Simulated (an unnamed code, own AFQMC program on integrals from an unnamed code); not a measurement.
# BSi− (singlet): quantum Monte Carlo beside coupled cluster at distance Si1–B2 = 1.785 Å, aug-cc-pVDZ

How near does AFQMC come to the top of the ladder for BSi− (singlet)?

Method: aug-cc-pVDZ, frozen cores; program: unnamed code, Gaussian basis, and an in-house AFQMC program on its integrals; all values are calculated.

The runs, in order: PBE (unrestricted); r2SCAN (unrestricted); PBE0 (unrestricted); B3LYP (unrestricted); wB97M-V (unrestricted); B2PLYP (unrestricted); CCSD(T) on RHF; CCSDT(Q) on RHF; Phaseless AFQMC, CISD trial on RHF; Phaseless AFQMC, single-determinant trial on RHF; Free-projection AFQMC, CISD trial on RHF; Phaseless AFQMC, CISD trial on RHF; Phaseless AFQMC, single-determinant trial on RHF; UHF; CCSD(T) on UHF; CCSDT(Q) on UHF; Phaseless AFQMC, CISD trial on UHF; Phaseless AFQMC, CISD trial on UHF; Phaseless AFQMC, single-determinant trial on UHF.

10 further runs of the same task are left out: 10 that didn't finish. Runs told in other sessions of the task aren't counted.

## Step 1: The system

The geometry derives from a PBE0/def2-TZVPD stationary point (not a proven minimum). One bond is set to the value named and the two fragments are kept rigid.

2 atoms, charge -1, spin multiplicity 1.

Atoms are counted from 1 here; the program's logs count them from 0.

Bond lengths: Si1–B2 1.785 Å.

## Step 2: PBE (unrestricted)

in.yaml reads:

```yaml
crystal:
  periodic: [false, false, false]
  atoms:
    - {symbol: Si, position_ang: [0.000000, 0.000000, 0.000000]}
    - {symbol: B, position_ang: [0.000000, 0.000000, 1.785300]}
basis:
  gaussian: {orbitals: aug-cc-pVDZ}
total_charge: -1
magnetization: {spin_polarized: true, initial_magnetization: 0}
hamiltonian: {xc: {name: PBE}}
output: {orbitals: {seedname: orbitals}}
```

Run with:

```bash
$ dft run in.yaml --threads 1 --pin off --events-out ev --progress --plain --max-ram 1382MiB
```

Log (excerpt; [...] marks lines left out):

```text
Functional definition: PBE
  name "PBE"
  cite "Perdew, Burke & Ernzerhof, Phys. Rev. Lett. 77, 3865 (1996) doi:10.1103/PhysRevLett.77.3865"
  parent pbe
[...]
508 factors; their error is unknown
[...]
mean field -8544.72891728 eV, -314.0129958849 hartree, gradient 5.1e-6 eV, S^2 0.998732; 21 other end points of the search recorded, 0 dependent functions left out
reference -8544.72894980 eV, -314.0129970798 hartree; 10, 10 occupied and 40, 40 virtual orbitals, 508 factors
Total energy: -8544.72894980 eV, -314.0129970798 hartree
```

Run time: 8 s. Hardware: 1 thread of Intel Xeon 6975P-C (Granite Rapids), shared host.

From the report: ⟨S²⟩ of the determinant 0.999 (pure singlet: 0.00). The determinant of PBE (⟨S²⟩ 1.00) is far from a pure spin state, so its energy mixes those of several spin states; that is harmless only where they are near-degenerate.

## Step 3: r2SCAN (unrestricted)

Changes to in.yaml since step 2:

```diff
@@ -9,3 +9,2 @@
 magnetization: {spin_polarized: true, initial_magnetization: 0}
-hamiltonian: {xc: {name: PBE}}
-output: {orbitals: {seedname: orbitals}}
+hamiltonian: {xc: {name: r2SCAN}}
```

Same command.

Log (excerpt; [...] marks lines left out):

```text
Functional definition: r2SCAN
  name "r2SCAN"
  cite "Furness, Kaplan, Ning, Perdew & Sun, J. Phys. Chem. Lett. 11, 8208 (2020) doi:10.1021/acs.jpclett.0c02405"
  cite "Furness, Kaplan, Ning, Perdew & Sun, J. Phys. Chem. Lett. 11, 9248 (2020) doi:10.1021/acs.jpclett.0c03077"
  parent r2scan
[...]
508 factors; their error is unknown
[...]
mean field -8548.67401976 eV, -314.1579757268 hartree, gradient 1.5e-6 eV, S^2 1.030164; 20 other end points of the search recorded, 0 dependent functions left out
reference -8548.67407272 eV, -314.1579776732 hartree; 10, 10 occupied and 40, 40 virtual orbitals, 508 factors
Total energy: -8548.67407272 eV, -314.1579776732 hartree
```

It took 14 s on 1 thread of Intel Xeon 6975P-C (Granite Rapids), shared host.

From the report: ⟨S²⟩ of the determinant 1.030 (pure singlet: 0.00). The determinant of r2SCAN (⟨S²⟩ 1.03) is far from a pure spin state, so its energy mixes those of several spin states; that is harmless only where they are near-degenerate.

## Step 4: PBE0 (unrestricted)

Changes to in.yaml since step 3:

```diff
@@ -9,2 +9,3 @@
 magnetization: {spin_polarized: true, initial_magnetization: 0}
-hamiltonian: {xc: {name: r2SCAN}}
+hamiltonian: {xc: {name: PBE0}}
+output: {orbitals: {seedname: orbitals}}
```

Same command.

Log (excerpt; [...] marks lines left out):

```text
Functional definition: PBE0
  name "PBE0"
  cite "Adamo & Barone, J. Chem. Phys. 110, 6158 (1999) doi:10.1063/1.478522"
  cite "Perdew, Burke & Ernzerhof, Phys. Rev. Lett. 77, 3865 (1996) doi:10.1103/PhysRevLett.77.3865"
  parent pbe
[...]
510 factors; integrals over basis functions are off by at most 1.1e-3 eV
[...]
mean field -8545.46118904 eV, -314.0399063755 hartree, gradient 1.2e-6 eV, S^2 1.022751; 13 other end points of the search recorded, 0 dependent functions left out
reference -8545.46121455 eV, -314.0399073129 hartree; 10, 10 occupied and 40, 40 virtual orbitals, 510 factors
Total energy: -8545.46121455 eV, -314.0399073129 hartree
```

Wall time 6 s (1 thread of Intel Xeon 6975P-C (Granite Rapids), shared host).

From the report: ⟨S²⟩ of the determinant 1.023 (pure singlet: 0.00). The determinant of PBE0 (⟨S²⟩ 1.02) is far from a pure spin state, so its energy mixes those of several spin states; that is harmless only where they are near-degenerate.

## Step 5: B3LYP (unrestricted)

Changes to in.yaml since step 4:

```diff
@@ -9,3 +9,2 @@
 magnetization: {spin_polarized: true, initial_magnetization: 0}
-hamiltonian: {xc: {name: PBE0}}
-output: {orbitals: {seedname: orbitals}}
+hamiltonian: {xc: {name: B3LYP}}
```

Launched as before.

Log (excerpt; [...] marks lines left out):

```text
Functional definition: B3LYP
  name "B3LYP"
  cite "Stephens, Devlin, Chabalowski & Frisch, J. Phys. Chem. 98, 11623 (1994) doi:10.1021/j100096a001"
  cite "Becke, Phys. Rev. A 38, 3098 (1988) doi:10.1103/PhysRevA.38.3098"
  cite "Lee, Yang & Parr, Phys. Rev. B 37, 785 (1988) doi:10.1103/PhysRevB.37.785"
  cite "Vosko, Wilk & Nusair, Can. J. Phys. 58, 1200 (1980) doi:10.1139/p80-159"
[...]
510 factors; integrals over basis functions are off by at most 1.1e-3 eV
[...]
mean field -8550.36370721 eV, -314.2200705954 hartree, gradient 1.9e-6 eV, S^2 1.013892; 15 other end points of the search recorded, 0 dependent functions left out
reference -8550.36386896 eV, -314.2200765395 hartree; 10, 10 occupied and 40, 40 virtual orbitals, 510 factors
Total energy: -8550.36386896 eV, -314.2200765395 hartree
```

Run time: 6.5 s. Hardware: 1 thread of Intel Xeon 6975P-C (Granite Rapids), shared host.

From the report: ⟨S²⟩ of the determinant 1.014 (pure singlet: 0.00). The determinant of B3LYP (⟨S²⟩ 1.01) is far from a pure spin state, so its energy mixes those of several spin states; that is harmless only where they are near-degenerate.

## Step 6: wB97M-V (unrestricted)

Changes to in.yaml since step 5:

```diff
@@ -9,2 +9,3 @@
 magnetization: {spin_polarized: true, initial_magnetization: 0}
-hamiltonian: {xc: {name: B3LYP}}
+hamiltonian: {xc: {name: wB97M-V}}
+output: {orbitals: {seedname: orbitals}}
```

Launched as before.

Log (excerpt; [...] marks lines left out):

```text
Functional definition: wB97M-V
  name "wB97M-V"
  cite "Mardirossian & Head-Gordon, J. Chem. Phys. 144, 214110 (2016) doi:10.1063/1.4952647"
  cite "Becke, J. Chem. Phys. 107, 8554 (1997) doi:10.1063/1.475007"
  cite "Vydrov & Van Voorhis, J. Chem. Phys. 133, 244103 (2010) doi:10.1063/1.3521275"
  # Of w^i u^j: cxij and so on, Table III.
[...]
  gx(w, u) = 1 - cx + cx01*u + cx10*w
[...]
      + integral(e_c_pw_mod_opposite_spin*gos(b97_w_opposite, b97_u_opposite)) + vv10(b, c)
508 factors; their error is unknown
245 factors; integrals over basis functions are off by at most 4.3e-6 eV
[...]
mean field -8548.76843268 eV, -314.1614453376 hartree, gradient 4.0e-6 eV, S^2 1.012479; 7 other end points of the search recorded, 0 dependent functions left out
reference -8548.76846109 eV, -314.1614463818 hartree; 10, 10 occupied and 40, 40 virtual orbitals, 508 factors
Total energy: -8548.76846109 eV, -314.1614463818 hartree
```

It took 12 s on 1 thread of Intel Xeon 6975P-C (Granite Rapids), shared host.

From the report: ⟨S²⟩ of the determinant 1.012 (pure singlet: 0.00). The determinant of wB97M-V (⟨S²⟩ 1.01) is far from a pure spin state, so its energy mixes those of several spin states; that is harmless only where they are near-degenerate.

## Step 7: B2PLYP (unrestricted)

Changes to in.yaml since step 6:

```diff
@@ -9,3 +9,3 @@
 magnetization: {spin_polarized: true, initial_magnetization: 0}
-hamiltonian: {xc: {name: wB97M-V}}
-output: {orbitals: {seedname: orbitals}}
+hamiltonian: {xc: {name: B2PLYP}}
+correlation: {electrons: outside_noble_gas}
```

Same command.

Log (excerpt; [...] marks lines left out):

```text
Functional definition: B2PLYP
  name "B2PLYP"
  cite "Grimme, J. Chem. Phys. 124, 034108 (2006) doi:10.1063/1.2148954"
  cite "Becke, Phys. Rev. A 38, 3098 (1988) doi:10.1103/PhysRevA.38.3098"
  cite "Lee, Yang & Parr, Phys. Rev. B 37, 785 (1988) doi:10.1103/PhysRevB.37.785"
[...]
510 factors; integrals over basis functions are off by at most 1.1e-3 eV
[...]
mean field -8544.04295346 eV, -313.9877871795 hartree, gradient 1.6e-6 eV, S^2 1.040411; 14 other end points of the search recorded, 0 dependent functions left out
6 core orbitals not correlated: weight in the atoms' cores, before any rotation towards them, 1.000 or more for the frozen orbitals, at most 0.000 for the correlated occupied ones
reference -8544.04305550 eV, -313.9877909292 hartree; 4, 4 occupied and 40, 40 virtual orbitals, 510 factors
second order -5.38970558 eV of doubles, -0.00000000 eV of singles
Total energy: -8545.49827601 eV, -314.0412692965 hartree
```

It took 5.5 s on 1 thread of Intel Xeon 6975P-C (Granite Rapids), shared host.

From the report: ⟨S²⟩ of the determinant 1.040 (pure singlet: 0.00). The determinant of B2PLYP (⟨S²⟩ 1.04) is far from a pure spin state, so its energy mixes those of several spin states; that is harmless only where they are near-degenerate.

## Step 8: CCSD(T) on RHF

in.yaml reads:

```yaml
crystal:
  periodic: [false, false, false]
  atoms:
    - {symbol: Si, position_ang: [0.000000, 0.000000, 0.000000]}
    - {symbol: B, position_ang: [0.000000, 0.000000, 1.785300]}
basis:
  gaussian: {orbitals: aug-cc-pVDZ}
total_charge: -1
magnetization: {spin_polarized: false}
correlation: {method: ccsd_t, electrons: outside_noble_gas, hamiltonian_folder: ham}
```

The command is unchanged.

Log (excerpt; [...] marks lines left out):

```text
Functional definition: HF
  name "HF"
  cite "Fock, Z. Phys. 61, 126 (1930) doi:10.1007/BF01340294"
  parent pbe
[...]
510 factors; integrals over basis functions are off by at most 1.1e-3 eV
[...]
mean field -8528.53303713 eV, -313.4178082673 hartree, gradient 2.0e-6 eV, S^2 0.000000; 16 other end points of the search recorded, 0 dependent functions left out; unrestricted orbitals would lower it
[...]
6 core orbitals not correlated: weight in the atoms' cores, before any rotation towards them, 1.000 or more for the frozen orbitals, at most 0.000 for the correlated occupied ones
reference -8528.35585699 eV, -313.4112970171 hartree; 4, 4 occupied and 40, 40 virtual orbitals, 510 factors
second order -5.57777897 eV of doubles, -0.00000000 eV of singles
cycle   1  -6.00873739 eV  change   -3.7e-6 eV  update   3.6e-6
perturbative correction -0.57165268 eV, -0.0210078486 hartree
Total energy: -8534.93624706 eV, -313.6531218920 hartree
```

It took 4 s on 1 thread of Intel Xeon 6975P-C (Granite Rapids), shared host.

From the report: correlation -6.5804 eV; T1 0.046; largest double amplitude 0.09.

This run also writes the integrals to the folder ham.

## Step 9: CCSDT(Q) on RHF

Changes to in.yaml since step 8:

```diff
@@ -9,2 +9,2 @@
 magnetization: {spin_polarized: false}
-correlation: {method: ccsd_t, electrons: outside_noble_gas, hamiltonian_folder: ham}
+correlation: {method: ccsdt_q, electrons: outside_noble_gas}
```

Launched as before.

Log (excerpt; [...] marks lines left out):

```text
Functional definition: HF
  name "HF"
  cite "Fock, Z. Phys. 61, 126 (1930) doi:10.1007/BF01340294"
  parent pbe
[...]
841 factors; integrals over basis functions are off by at most 2.3e-7 eV
[...]
mean field -8528.53304363 eV, -313.4178085060 hartree, gradient 2.0e-6 eV, S^2 0.000000; 18 other end points of the search recorded, 0 dependent functions left out; unrestricted orbitals would lower it
[...]
reference -8528.35586441 eV, -313.4112972897 hartree; 4, 4 occupied and 40, 40 virtual orbitals, 841 factors
second order -5.57778075 eV of doubles, -0.00000000 eV of singles
cycle   1  -5.47623977 eV  change    1.0e-1 eV  update   1.7e-1
[...]
cycle  23  -6.59731052 eV  change   -3.9e-9 eV  update   2.3e-7
perturbative correction -0.07890730 eV, -0.0028997897 hartree
Total energy: -8535.03208222 eV, -313.6566437692 hartree
```

It took 8.5 s on 1 thread of Intel Xeon 6975P-C (Granite Rapids), shared host.

From the report: correlation -6.6762 eV; T1 0.051; largest double amplitude 0.10.

## Step 10: Phaseless AFQMC, CISD trial on RHF

It reads the integrals that the CCSD(T) run on this determinant wrote.

Run with:

```bash
$ afqmc ham --method phaseless --trial cisd --walkers 60 --populations 1 --least-time 40 --time-step 0.005 --steps-per-block 50 --equilibration-blocks 28 --max-blocks 300 --target-error 0.00034 --factor-cut 1e-05 --seed 4794 --release-times 0.24,0.51,0.99,1.62,2.4 --release-step 0.03 --release-every 4 --taylor-order 6
```

Log:

```text
orbitals 44  electrons 4 4  factors 321 of 510
reference energy -313.41129702 Eh
CCSD correlation -0.22081695 Eh in 13 cycles, weight of the determinant in the CISD state 0.7811
energy of the start -313.632114 Eh
 block  time / (1/Eh)  mean weight  energy / Eh
     1     0.250  1.0018  -313.628816
     2     0.500  1.0002  -313.628850
     3     0.750  0.9999  -313.633305
     4     1.000  0.9993  -313.636699
     5     1.250  1.0008  -313.638041
     6     1.500  1.0002  -313.636917
     7     1.750  1.0002  -313.648646
     8     2.000  1.0006  -313.653667
     9     2.250  1.0004  -313.652017
    10     2.500  1.0006  -313.652962
    17     4.250  0.9992  -313.659923
    25     6.250  1.0003  -313.641602
    33     8.250  1.0012  -313.648546
    41    10.250  0.9992  -313.667556
    49    12.250  0.9996  -313.648569
    57    14.250  1.0003  -313.635194
    65    16.250  1.0011  -313.655120
    73    18.250  1.0010  -313.658411
    81    20.250  1.0005  -313.663631
    89    22.250  1.0011  -313.641828
    97    24.250  1.0013  -313.652291
   105    26.250  1.0010  -313.641968
   113    28.250  1.0007  -313.639556
   121    30.250  0.9986  -313.636058
   129    32.250  0.9994  -313.658580
   137    34.250  1.0010  -313.658092
   145    36.250  0.9999  -313.647868
   153    38.250  0.9989  -313.678786
   161    40.250  1.0016  -313.642108
   169    42.250  1.0015  -313.654155
   177    44.250  0.9997  -313.657457
   185    46.250  1.0008  -313.657127
   193    48.250  1.0002  -313.640158
   201    50.250  1.0006  -313.640592
   209    52.250  1.0008  -313.654426
   217    54.250  0.9995  -313.654527
   225    56.250  0.9948  -313.646815
   233    58.250  1.0003  -313.670324
   241    60.250  1.0015  -313.657536
   249    62.250  0.9987  -313.656518
   257    64.250  1.0000  -313.639583
   265    66.250  1.0027  -313.666009
   273    68.250  0.9987  -313.646872
   281    70.250  0.9979  -313.651208
   289    72.250  1.0025  -313.634781
   297    74.250  0.9999  -313.640721
   305    76.250  0.9997  -313.673699
   313    78.250  1.0008  -313.632506
   321    80.250  0.9994  -313.651623
blocks merged  error / Eh  count
     1  0.000759  300
     2  0.000986  150
     4  0.001195  75
     8  0.001461  37
    16  0.001394  18
    32  0.001075  9
released: time / (1/Eh)  energy / Eh  error  mean overlap
  0.24  -313.654276  0.001475  1.0156
  0.51  -313.653845  0.001328  1.0119
  0.99  -313.655310  0.001407  1.0125
  1.62  -313.654889  0.001423  1.0203
  2.40  -313.655402  0.001955  1.0206
energy -313.653135 +/- 0.001461 Eh
```

Energy -8534.9366 ± 0.0397 eV. The run doesn't count as converged. Caveats: constraint bias not in the error; error above the target.

## Step 11: Phaseless AFQMC, single-determinant trial on RHF

It reads the integrals that the CCSD(T) run on this determinant wrote.

Run with:

```bash
$ afqmc ham --method phaseless --trial hf --walkers 120 --populations 1 --least-time 40 --time-step 0.005 --steps-per-block 20 --equilibration-blocks 112 --max-blocks 600 --target-error 0.00102 --factor-cut 1e-05 --seed 5612 --taylor-order 6
```

Log:

```text
orbitals 44  electrons 4 4  factors 321 of 510
reference energy -313.41129702 Eh
CCSD correlation -0.22081695 Eh in 13 cycles, weight of the determinant in the CISD state 0.7811
energy of the start -313.411297 Eh
 block  time / (1/Eh)  mean weight  energy / Eh
     1     0.100  1.0010  -313.434997
     2     0.200  1.0004  -313.460877
     3     0.300  1.0014  -313.476219
     4     0.400  1.0004  -313.489746
     5     0.500  1.0011  -313.505049
     6     0.600  1.0004  -313.517972
     7     0.700  1.0005  -313.520181
     8     0.800  1.0008  -313.532099
     9     0.900  1.0016  -313.549663
    10     1.000  1.0000  -313.557238
    18     1.800  0.9994  -313.590812
    35     3.500  0.9998  -313.648149
    52     5.200  1.0005  -313.623335
    69     6.900  0.9994  -313.639669
    86     8.600  0.9996  -313.635500
   103    10.300  1.0010  -313.728005
   120    12.000  1.0002  -313.660411
   137    13.700  0.9990  -313.629707
   154    15.400  1.0013  -313.645429
   171    17.100  1.0007  -313.633510
   188    18.800  0.9993  -313.640986
   205    20.500  1.0002  -313.646789
   222    22.200  0.9987  -313.668931
   239    23.900  1.0011  -313.617852
   256    25.600  1.0008  -313.662279
   273    27.300  1.0019  -313.638367
   290    29.000  1.0020  -313.663491
   307    30.700  0.9994  -313.657371
   324    32.400  0.9971  -313.636526
   341    34.100  1.0003  -313.645862
   358    35.800  1.0008  -313.707514
   375    37.500  0.9998  -313.654872
   392    39.200  0.9999  -313.632820
   409    40.900  0.9993  -313.638037
   426    42.600  0.9995  -313.671863
   443    44.300  1.0009  -313.629587
   460    46.000  0.9987  -313.615700
   477    47.700  1.0000  -313.686062
   494    49.400  1.0003  -313.660993
   511    51.100  0.9986  -313.632981
   528    52.800  1.0005  -313.638419
   545    54.500  1.0006  -313.660600
   562    56.200  1.0011  -313.643888
   579    57.900  1.0010  -313.627130
   596    59.600  1.0002  -313.635338
   613    61.300  1.0000  -313.645113
   630    63.000  0.9991  -313.636571
   647    64.700  0.9978  -313.678503
   664    66.400  0.9996  -313.647407
   681    68.100  1.0003  -313.657232
   698    69.800  0.9985  -313.603724
blocks merged  error / Eh  count
     1  0.001099  600
     2  0.001435  300
     4  0.001889  150
     8  0.002415  75
    16  0.002876  37
    32  0.003114  18
    64  0.003426  9
energy -313.647419 +/- 0.003114 Eh
```

Energy -8534.7811 ± 0.0847 eV. The run doesn't count as converged. Caveats: constraint bias not in the error; error above the target.

## Step 12: Free-projection AFQMC, CISD trial on RHF

It reads the integrals that the CCSD(T) run on this determinant wrote.

Run with:

```bash
$ afqmc ham --method free --trial cisd --walkers 60 --time-step 0.03 --max-blocks 80 --target-error 0.00034 --factor-cut 1e-05 --seed 12 --times 0,0.3,0.6,1.2,1.8,2.4,3.6,4.8,6 --taylor-order 8
```

Log:

```text
orbitals 44  electrons 4 4  factors 321 of 510
reference energy -313.41129702 Eh
CCSD correlation -0.22081695 Eh in 13 cycles, weight of the determinant in the CISD state 0.7811
repeat  energy at the last time / Eh  error
    10  -313.657241  0.007241
    20  -313.657618  0.004181
    30  -313.657906  0.003105
    40  -313.655160  0.002652
    50  -313.657062  0.002762
    60  -313.655504  0.002388
    70  -313.655086  0.002242
    80  -313.655219  0.002183
time / (1/Eh)  energy / Eh  error  mean overlap
  0.00  -313.632109  0.000671  1.2782
  0.30  -313.640426  0.000598  1.2800
  0.60  -313.645555  0.000749  1.2859
  1.20  -313.650725  0.000843  1.2821
  1.80  -313.652874  0.000902  1.2947
  2.40  -313.654336  0.001043  1.2953
  3.60  -313.654262  0.001088  1.3397
  4.80  -313.658348  0.001719  1.3177
  6.00  -313.655219  0.002183  1.4177
energy -313.655219 +/- 0.002183 Eh
```

Energy -8534.9933 ± 0.0594 eV. The run doesn't count as converged. Caveats: remainder of the start not in the error; error above the target.

[end of part 1 of 2]
